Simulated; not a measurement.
With HSE06 (plane waves, PAW), SiC in the wurtzite structure (P6_3mc) relaxes to a = 3.071 Å, c = 5.036 Å. Si has 4 nearest neighbours from 1.88 Å (tetrahedral); C has 4 nearest neighbours from 1.88 Å (tetrahedral).

The Kohn–Sham gap is 3.17 eV (indirect). The valence maximum lies at Γ and the conduction minimum at K (2 equivalent valleys).

The bulk modulus is 233 GPa. Bader charges are Si +2.86, C -2.86 e.

Measured, for comparison: gap (eV) 3.33 [temperature not stated; as given in Daiki Deguchi, Kazunori Sato, Hiori Kino et al., Japanese Journal of Applied Physics (2016), arXiv:1512.06930] against 3.17; a (Å) 3.076 [room temperature; as given in Beate Paulus, Fa-Jian Shi, Hermann Stoll, Journal of Physics Condensed Matter (1997), arXiv:cond-mat/9701136] against 3.071; c (Å) 5.048 [room temperature; as given in Beate Paulus, Fa-Jian Shi, Hermann Stoll, Journal of Physics Condensed Matter (1997), arXiv:cond-mat/9701136] against 5.036. The calculation is for a static lattice.

Symmetry was held in the HSE06 relaxation. The hybrid was solved on a coarse mesh, the path and, where they were found, the r²SCAN edge points; its band edges are the extreme levels among these.

Potentials: the earlier of the program's two PAW sets. The files were generated under PBE; for other functionals the program regenerates the frozen cores, and for LDA and PBEsol the local potential too.
